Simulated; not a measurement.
**BH4 (doublet): one geometry, many settings at a displaced geometry (v2)**

Aim: run BH4 (doublet) at one geometry under a spread of methods and options, and see what each costs and gives.

Computed with an electronic-structure code, Gaussian basis. Level: the settings change from run to run.

22 further runs of the same task are left out: 9 that didn't finish, 13 set aside as unsound or not needed.

## Step 1: The system

The geometry is a PBE0/def2-TZVP stationary point (not a proven minimum) with its atoms shifted at random (size 0.100 Å).

5 atoms, charge 0, spin multiplicity 2.

Atoms are counted from 1 here; the program's logs count them from 0.

Bond lengths: B1–H2 1.188 Å, B1–H3 1.272 Å, B1–H4 1.156 Å, B1–H5 1.310 Å. Angles: H2–B1–H3 95.4°, H2–B1–H4 96.6°, H2–B1–H5 154.0°, H3–B1–H4 134.9°, H3–B1–H5 94.3°, H4–B1–H5 93.5°.

## Step 2: HF/STO-3G

in.yaml

```yaml
crystal:
  periodic: [false, false, false]
  atoms:
    - {symbol: B, position_ang: [0.024887, 0.013137, 0.003030]}
    - {symbol: H, position_ang: [0.274698, 0.834006, 0.825277]}
    - {symbol: H, position_ang: [-0.487694, -0.818607, 0.816905]}
    - {symbol: H, position_ang: [-0.393071, 0.742463, -0.790785]}
    - {symbol: H, position_ang: [0.339137, -0.898764, -0.883897]}
basis:
  gaussian: {orbitals: STO-3G}
magnetization: {spin_polarized: true, initial_magnetization: 1}
hamiltonian: {xc: hf}
output: {forces: true, orbitals: {seedname: orbitals}}
```

Started as:

```bash
$ dft run in.yaml --threads 1 --pin off --events-out ev --progress --plain --max-ram 2393MiB
```

Output:

```text
Functional definition: HF
  name "HF"
  cite "Fock, Z. Phys. 61, 126 (1930) doi:10.1007/BF01340294"
  parent pbe
  exchange = exact_x
  correlation = 0
114 factors; integrals over basis functions are off by at most 1.6e-5 eV
mean field evaluation 1: about -720.7164 eV, gradient 7.8e0 eV
mean field evaluation 2: about -720.7366 eV, gradient 7.8e0 eV
mean field evaluation 4: about -721.3308 eV, gradient 5.8e-1 eV
mean field evaluation 8: about -721.3392 eV, gradient 1.1e-2 eV
mean field -721.33917315 eV, -26.5087256719 hartree, gradient 4.7e-5 eV, S^2 0.764783; 0 other end points of the search recorded, 0 dependent functions left out
the calculation of the forces begins
reference -721.33917315 eV, -26.5087256719 hartree; 5, 4 occupied and 4, 5 virtual orbitals, 114 factors
Total energy: -721.33917315 eV, -26.5087256719 hartree
Atom 0 at     0.024887     0.013137     0.003030 Å, force    -1.202838    -2.334935     0.323346 eV/Å
Atom 1 at     0.274698     0.834006     0.825277 Å, force     1.074378    -0.602152    -0.214990 eV/Å
Atom 2 at    -0.487694    -0.818607     0.816905 Å, force     0.566232     1.010317    -1.502970 eV/Å
Atom 3 at    -0.393071     0.742463    -0.790785 Å, force    -0.657507     0.281536    -0.705201 eV/Å
Atom 4 at     0.339137    -0.898764    -0.883897 Å, force     0.219734     1.645235     2.099814 eV/Å
Dipole moment:     0.039195    -0.056524    -0.016621 e Å
```

It took 0.09 s on 1 thread of Intel Xeon Platinum 8259CL at 2.50GHz, shared host.

From the report: ⟨S²⟩ of the determinant 0.765 (pure doublet: 0.75).

## Step 3: CISD/cc-pVDZ

Edit in.yaml of step 2 so:

```diff
@@ -9,5 +9,6 @@
 basis:
-  gaussian: {orbitals: STO-3G}
-magnetization: {spin_polarized: true, initial_magnetization: 1}
-hamiltonian: {xc: hf}
-output: {forces: true, orbitals: {seedname: orbitals}}
+  gaussian: {orbitals: cc-pVDZ}
+magnetization: {spin_polarized: false, initial_magnetization: 1}
+correlation: {active_space: {ras: {orbitals: [3, 1, 29], electrons: 7, max_holes: 2, max_particles: 2}, fixed_orbitals: true}}
+scf: {lower_state_search: off}
+output: {forces: true}
```

Launched as before.

Output:

```text
Functional definition: HF
  name "HF"
  cite "Fock, Z. Phys. 61, 126 (1930) doi:10.1007/BF01340294"
  parent pbe
  exchange = exact_x
  correlation = 0
these checks for a lower state are left out or cut short: starts, cluster_reference, orbital_swaps, neighbouring_geometries, increment
301 factors; integrals over basis functions are off by at most 7.1e-4 eV
mean field evaluation 1: about -730.3758 eV, gradient 1.0e1 eV
mean field evaluation 2: about -730.3760 eV, gradient 1.0e1 eV
mean field evaluation 4: about -730.7954 eV, gradient 3.6e-1 eV
mean field evaluation 8: about -730.7968 eV, gradient 2.7e-6 eV
mean field -730.79678209 eV, -26.8562863899 hartree, gradient 2.9e-6 eV, S^2 0.750000; 0 other end points of the search recorded, 0 dependent functions left out
reference -730.79678209 eV, -26.8562863899 hartree; 5, 4 occupied and 29, 30 virtual orbitals, 301 factors
state -734.70380281 eV, -26.9998667531 hartree
the calculation of the forces begins
Total energy: -734.70380281 eV, -26.9998667531 hartree
Atom 0 at     0.024887     0.013137     0.003030 Å, force    -0.404379    -2.703835     0.229391 eV/Å
Atom 1 at     0.274698     0.834006     0.825277 Å, force     0.779474     0.447068     0.638713 eV/Å
Atom 2 at    -0.487694    -0.818607     0.816905 Å, force     0.259481     0.254925    -0.484498 eV/Å
Atom 3 at    -0.393071     0.742463    -0.790785 Å, force    -0.752795     1.151183    -1.444232 eV/Å
Atom 4 at     0.339137    -0.898764    -0.883897 Å, force     0.118219     0.850660     1.060626 eV/Å
Dipole moment:     0.012901    -0.009954    -0.011904 e Å
Checks for a lower state left out: starts, cluster_reference, orbital_swaps, neighbouring_geometries, increment
```

It took 1.5 s on 1 thread of Intel Xeon Platinum 8259CL at 2.50GHz, shared host.

From the report: 20,565 determinants.

## Step 4: HF/cc-pVDZ

in.yaml

```yaml
crystal:
  periodic: [false, false, false]
  atoms:
    - {symbol: B, position_ang: [0.024887, 0.013137, 0.003030]}
    - {symbol: H, position_ang: [0.274698, 0.834006, 0.825277]}
    - {symbol: H, position_ang: [-0.487694, -0.818607, 0.816905]}
    - {symbol: H, position_ang: [-0.393071, 0.742463, -0.790785]}
    - {symbol: H, position_ang: [0.339137, -0.898764, -0.883897]}
basis:
  gaussian: {orbitals: cc-pVDZ, fitting: {mean_field: def2-universal-jkfit}}
magnetization: {spin_polarized: true, initial_magnetization: 1}
hamiltonian: {xc: hf}
scf: {lower_state_search: light}
output: {orbitals: {seedname: orbitals}}
```

The command is unchanged.

Output:

```text
Functional definition: HF
  name "HF"
  cite "Fock, Z. Phys. 61, 126 (1930) doi:10.1007/BF01340294"
  parent pbe
  exchange = exact_x
  correlation = 0
147 factors; integrals over basis functions are off by at most 3.4e-1 eV
mean field evaluation 1: about -730.4021 eV, gradient 7.8e0 eV
mean field evaluation 2: about -730.8739 eV, gradient 2.2e0 eV
mean field evaluation 4: about -730.9382 eV, gradient 4.0e-1 eV
mean field -730.94385243 eV, -26.8616911253 hartree, gradient 2.1e-5 eV, S^2 0.769799; 0 other end points of the search recorded, 0 dependent functions left out
reference -730.94385243 eV, -26.8616911253 hartree; 5, 4 occupied and 29, 30 virtual orbitals, 147 factors
Total energy: -730.94385243 eV, -26.8616911253 hartree
```

It took 0.12 s on 1 thread of Intel Xeon Platinum 8259CL at 2.50GHz, shared host.

From the report: ⟨S²⟩ of the determinant 0.770 (pure doublet: 0.75).

## Step 5: CCSD on ROHF/cc-pVDZ

in.yaml

```yaml
crystal:
  periodic: [false, false, false]
  atoms:
    - {symbol: B, position_ang: [0.024887, 0.013137, 0.003030]}
    - {symbol: H, position_ang: [0.274698, 0.834006, 0.825277]}
    - {symbol: H, position_ang: [-0.487694, -0.818607, 0.816905]}
    - {symbol: H, position_ang: [-0.393071, 0.742463, -0.790785]}
    - {symbol: H, position_ang: [0.339137, -0.898764, -0.883897]}
basis:
  gaussian: {orbitals: cc-pVDZ}
magnetization: {spin_polarized: false, initial_magnetization: 1}
correlation: {method: ccsd, electrons: outside_noble_gas, diis_vectors: 4}
accuracy: high
output: {forces: true}
```

Launched as before.

Output:

```text
Functional definition: HF
  name "HF"
  cite "Fock, Z. Phys. 61, 126 (1930) doi:10.1007/BF01340294"
  parent pbe
  exchange = exact_x
  correlation = 0
754 factors; integrals over basis functions are off by at most 2.3e-9 eV
mean field evaluation 1: about -730.3758 eV, gradient 1.0e1 eV
mean field evaluation 2: about -730.3760 eV, gradient 1.0e1 eV
mean field evaluation 4: about -730.7954 eV, gradient 3.6e-1 eV
mean field evaluation 8: about -730.7968 eV, gradient 7.4e-8 eV
mean field evaluation 16: about -730.7964 eV, gradient 1.0e-1 eV
mean field -730.79679188 eV, -26.8562867497 hartree, gradient 1.3e-8 eV, S^2 0.750000; 0 other end points of the search recorded, 0 dependent functions left out
1 core orbitals not correlated: weight in the atoms' cores, before any rotation towards them, 1.000 or more for the frozen orbitals, at most 0.000 for the correlated occupied ones
reference -730.79679188 eV, -26.8562867497 hartree; 4, 3 occupied and 29, 30 virtual orbitals, 754 factors
second order -3.25063033 eV of doubles, -0.07450633 eV of singles
cycle   1  -3.87695652 eV  change   -5.5e-1 eV  update   5.1e-2
cycle   2  -4.05695252 eV  change   -1.8e-1 eV  update   1.9e-2
cycle   3  -4.06714142 eV  change   -1.0e-2 eV  update   6.0e-3
cycle   4  -4.06719176 eV  change   -5.0e-5 eV  update   2.5e-3
cycle   5  -4.06671916 eV  change    4.7e-4 eV  update   9.5e-4
cycle   6  -4.06694209 eV  change   -2.2e-4 eV  update   3.9e-4
cycle   7  -4.06699195 eV  change   -5.0e-5 eV  update   2.1e-4
cycle   8  -4.06697513 eV  change    1.7e-5 eV  update   1.0e-4
cycle   9  -4.06692007 eV  change    5.5e-5 eV  update   3.9e-5
cycle  10  -4.06689768 eV  change    2.2e-5 eV  update   1.4e-5
cycle  11  -4.06689256 eV  change    5.1e-6 eV  update   6.1e-6
cycle  12  -4.06689150 eV  change    1.1e-6 eV  update   2.6e-6
cycle  13  -4.06689101 eV  change    4.9e-7 eV  update   8.9e-7
cycle  14  -4.06689060 eV  change    4.1e-7 eV  update   5.0e-7
cycle  15  -4.06689061 eV  change   -1.1e-8 eV  update   2.4e-7
cycle  16  -4.06689071 eV  change   -1.0e-7 eV  update   1.4e-7
cycle  17  -4.06689077 eV  change   -5.1e-8 eV  update   6.4e-8
cycle  18  -4.06689076 eV  change    7.9e-9 eV  update   3.3e-8
cycle  19  -4.06689076 eV  change  -8.3e-10 eV  update   1.8e-8
cycle  20  -4.06689068 eV  change    7.8e-8 eV  update   7.8e-8
cycle  21  -4.06689067 eV  change    7.1e-9 eV  update   2.5e-8
cycle  22  -4.06689068 eV  change   -2.1e-9 eV  update   7.5e-9
cycle  23  -4.06689068 eV  change   -1.2e-9 eV  update   3.5e-9
cycle  24  -4.06689068 eV  change   3.3e-10 eV  update   2.0e-9
cycle  25  -4.06689068 eV  change   3.1e-10 eV  update  8.4e-10
the calculation of the forces begins
Total energy: -734.86368256 eV, -27.0057422255 hartree
Atom 0 at     0.024887     0.013137     0.003030 Å, force    -0.380982    -2.701989     0.231496 eV/Å
Atom 1 at     0.274698     0.834006     0.825277 Å, force     0.785600     0.480694     0.668792 eV/Å
Atom 2 at    -0.487694    -0.818607     0.816905 Å, force     0.236423     0.226252    -0.452382 eV/Å
Atom 3 at    -0.393071     0.742463    -0.790785 Å, force    -0.770762     1.178968    -1.470846 eV/Å
Atom 4 at     0.339137    -0.898764    -0.883897 Å, force     0.129721     0.816075     1.022941 eV/Å
Dipole moment:     0.012226    -0.009938    -0.011805 e Å
```

Wall time 4.5 s (1 thread of Intel Xeon Platinum 8259CL at 2.50GHz, shared host).

From the report: correlation -4.0669 eV; T1 0.019; largest double amplitude 0.05.

## Step 6: BCCD on UHF/6-31++G**

Edit in.yaml of step 5 so:

```diff
@@ -9,6 +9,6 @@
 basis:
-  gaussian: {orbitals: cc-pVDZ}
-magnetization: {spin_polarized: false, initial_magnetization: 1}
-correlation: {method: ccsd, electrons: outside_noble_gas, diis_vectors: 4}
-accuracy: high
+  gaussian: {orbitals: "6-31++G**"}
+magnetization: {spin_polarized: true, initial_magnetization: 1}
+hamiltonian: {pseudopotentials: {relativity: scalar}}
+correlation: {method: bccd, electrons: outside_noble_gas, diis_vectors: 2}
 output: {forces: true}
```

The command is unchanged.

Output:

```text
Functional definition: HF
  name "HF"
  cite "Fock, Z. Phys. 61, 126 (1930) doi:10.1007/BF01340294"
  parent pbe
  exchange = exact_x
  correlation = 0
392 factors; integrals over basis functions are off by at most 9.9e-4 eV
mean field evaluation 1: about -730.5058 eV, gradient 9.2e0 eV
mean field evaluation 2: about -730.5074 eV, gradient 9.2e0 eV
mean field evaluation 4: about -731.1397 eV, gradient 9.0e-1 eV
mean field evaluation 8: about -731.1590 eV, gradient 6.5e-2 eV
mean field evaluation 16: about -731.1510 eV, gradient 4.6e-1 eV
mean field -731.15923494 eV, -26.8696062867 hartree, gradient 2.4e-6 eV, S^2 0.767269; 0 other end points of the search recorded, 0 dependent functions left out
1 core orbitals not correlated: weight in the atoms' cores, before any rotation towards them, 1.000 or more for the frozen orbitals, at most 0.000 for the correlated occupied ones
reference -731.15923494 eV, -26.8696062867 hartree; 4, 3 occupied and 38, 39 virtual orbitals, 392 factors
second order -3.14057267 eV of doubles, -0.00000000 eV of singles
cycle   1  -3.63429955 eV  change   -4.9e-1 eV  update   5.2e-2
cycle   2  -3.81822073 eV  change   -1.8e-1 eV  update   2.3e-2
cycle   3  -3.83655639 eV  change   -1.8e-2 eV  update   9.9e-3
cycle   4  -3.83290009 eV  change    3.7e-3 eV  update   4.5e-3
cycle   5  -3.83161955 eV  change    1.3e-3 eV  update   1.8e-3
cycle   6  -3.83199499 eV  change   -3.8e-4 eV  update   8.8e-4
cycle   7  -3.83186089 eV  change    1.3e-4 eV  update   4.9e-4
cycle   8  -3.83193007 eV  change   -6.9e-5 eV  update   2.5e-4
cycle   9  -3.83192391 eV  change    6.2e-6 eV  update   1.2e-4
cycle  10  -3.83195610 eV  change   -3.2e-5 eV  update   4.5e-5
cycle  11  -3.83195384 eV  change    2.3e-6 eV  update   2.1e-5
cycle  12  -3.83195769 eV  change   -3.9e-6 eV  update   1.2e-5
cycle  13  -3.83195634 eV  change    1.4e-6 eV  update   6.8e-6
cycle  14  -3.83195657 eV  change   -2.4e-7 eV  update   4.6e-6
cycle  15  -3.83195571 eV  change    8.6e-7 eV  update   2.8e-6
cycle  16  -3.83195573 eV  change   -2.1e-8 eV  update   1.4e-6
cycle  17  -3.83195567 eV  change    6.7e-8 eV  update   7.8e-7
the calculation of the forces begins
Total energy: -734.99119061 eV, -27.0104280600 hartree
Relativity: scalar
Atom 0 at     0.024887     0.013137     0.003030 Å, force    -0.578589    -2.468743     0.223882 eV/Å
Atom 1 at     0.274698     0.834006     0.825277 Å, force     0.710781     0.134686     0.326538 eV/Å
Atom 2 at    -0.487694    -0.818607     0.816905 Å, force     0.374266     0.464701    -0.688507 eV/Å
Atom 3 at    -0.393071     0.742463    -0.790785 Å, force    -0.587386     0.837091    -1.100317 eV/Å
Atom 4 at     0.339137    -0.898764    -0.883897 Å, force     0.080928     1.032265     1.238403 eV/Å
Dipole moment:     0.014039    -0.008964    -0.011679 e Å
```

It took 3.9 s on 1 thread of Intel Xeon Platinum 8259CL at 2.50GHz, shared host.

From the report: ⟨S²⟩ of the determinant 0.767 (pure doublet: 0.75); correlation -3.8320 eV; largest double amplitude 0.05.

## Step 7: CCSDT(Q) on UHF/def2-mTZVP

Edit in.yaml of step 6 so:

```diff
@@ -9,6 +9,5 @@
 basis:
-  gaussian: {orbitals: "6-31++G**"}
+  gaussian: {orbitals: def2-mTZVP}
 magnetization: {spin_polarized: true, initial_magnetization: 1}
-hamiltonian: {pseudopotentials: {relativity: scalar}}
-correlation: {method: bccd, electrons: outside_noble_gas, diis_vectors: 2}
+correlation: {method: ccsdt_q, electrons: outside_noble_gas}
 output: {forces: true}
```

The command is unchanged.

Output:

```text
Functional definition: HF
  name "HF"
  cite "Fock, Z. Phys. 61, 126 (1930) doi:10.1007/BF01340294"
  parent pbe
  exchange = exact_x
  correlation = 0
567 factors; integrals over basis functions are off by at most 2.3e-7 eV
mean field evaluation 1: about -730.4050 eV, gradient 8.3e0 eV
mean field evaluation 2: about -730.4070 eV, gradient 8.3e0 eV
mean field evaluation 4: about -730.9685 eV, gradient 8.4e-1 eV
mean field evaluation 8: about -730.9880 eV, gradient 5.5e-3 eV
mean field evaluation 16: about -730.9860 eV, gradient 7.1e-2 eV
mean field -730.98795456 eV, -26.8633118486 hartree, gradient 8.2e-6 eV, S^2 0.767281; 0 other end points of the search recorded, 0 dependent functions left out
1 core orbitals not correlated: weight in the atoms' cores, before any rotation towards them, 1.000 or more for the frozen orbitals, at most 0.000 for the correlated occupied ones
reference -730.98795456 eV, -26.8633118486 hartree; 4, 3 occupied and 26, 27 virtual orbitals, 567 factors
second order -2.56105903 eV of doubles, -0.00000000 eV of singles
cycle   1  -3.00493768 eV  change   -4.4e-1 eV  update   6.1e-2
cycle   2  -3.29565797 eV  change   -2.9e-1 eV  update   2.9e-2
cycle   3  -3.34008529 eV  change   -4.4e-2 eV  update   1.2e-2
cycle   4  -3.34457246 eV  change   -4.5e-3 eV  update   6.2e-3
cycle   5  -3.34431811 eV  change    2.5e-4 eV  update   2.2e-3
cycle   6  -3.34398087 eV  change    3.4e-4 eV  update   8.7e-4
cycle   7  -3.34455907 eV  change   -5.8e-4 eV  update   4.4e-4
cycle   8  -3.34444657 eV  change    1.1e-4 eV  update   2.0e-4
cycle   9  -3.34440623 eV  change    4.0e-5 eV  update   7.9e-5
cycle  10  -3.34447073 eV  change   -6.5e-5 eV  update   3.1e-5
cycle  11  -3.34447397 eV  change   -3.2e-6 eV  update   1.3e-5
cycle  12  -3.34446875 eV  change    5.2e-6 eV  update   5.1e-6
cycle  13  -3.34446030 eV  change    8.5e-6 eV  update   2.1e-6
cycle  14  -3.34446057 eV  change   -2.7e-7 eV  update   9.5e-7
cycle  15  -3.34446126 eV  change   -7.0e-7 eV  update   4.8e-7
perturbative correction -0.00112777 eV, -0.0000414449 hartree
the calculation of the forces begins
Total energy: -734.33354360 eV, -26.9862599780 hartree
Atom 0 at     0.024887     0.013137     0.003030 Å, force    -0.551229    -2.324400     0.203222 eV/Å
Atom 1 at     0.274698     0.834006     0.825277 Å, force     0.729382     0.184646     0.376773 eV/Å
Atom 2 at    -0.487694    -0.818607     0.816905 Å, force     0.301163     0.385100    -0.601178 eV/Å
Atom 3 at    -0.393071     0.742463    -0.790785 Å, force    -0.613793     0.849731    -1.097883 eV/Å
Atom 4 at     0.339137    -0.898764    -0.883897 Å, force     0.134477     0.904924     1.119065 eV/Å
Dipole moment:     0.010429    -0.010109    -0.011570 e Å
```

It took 41 s on 1 thread of Intel Xeon Platinum 8259CL at 2.50GHz, shared host; peak memory 0.5 GiB.

From the report: ⟨S²⟩ of the determinant 0.767 (pure doublet: 0.75); correlation -3.3456 eV; T1 0.021; largest double amplitude 0.05.

## Step 8: All runs side by side

Where basis and cores are those of an earlier UCCSDT(Q)/cc-pVDZ run (-734.9746 eV), and the state is the same kind, the miss against it is given.

| level | correlated | functions | energy (eV) | from UCCSDT(Q) (meV) | time |
| --- | --- | --- | --- | --- | --- |
| HF/STO-3G |  | 9 | -721.3392 |  | 0.09 s |
| CISD/cc-pVDZ | outside noble gas | 34 | -734.7038 | 270.8 | 1.5 s |
| HF/cc-pVDZ |  | 34 | -730.9439 | 4030.7 | 0.12 s |
| CCSD on ROHF/cc-pVDZ | outside noble gas | 34 | -734.8637 | 110.9 | 4.5 s |
| BCCD on UHF/6-31++G** (relativity set) | outside noble gas | 43 | -734.9912 |  | 3.9 s |
| CCSDT(Q) on UHF/def2-mTZVP | outside noble gas | 31 | -734.3335 |  | 41 s |

## Step 9: Summary of results

```
quantity                             value
    runs                                 6
quickest                 HF/STO-3G, 0.09 s
 slowest  CCSDT(Q) on UHF/def2-mTZVP, 41 s
```

Total energies in different bases, with other cores or another treatment of relativity can't be set against each other. CCSDT(Q) on UHF/def2-mTZVP took 456 times as long as HF/STO-3G; the jobs differ in more than the method. Among the correlated runs with a miss given, it spans +111 to +271 meV. Hartree-Fock, CASSCF and CASCI lack dynamic correlation by design.
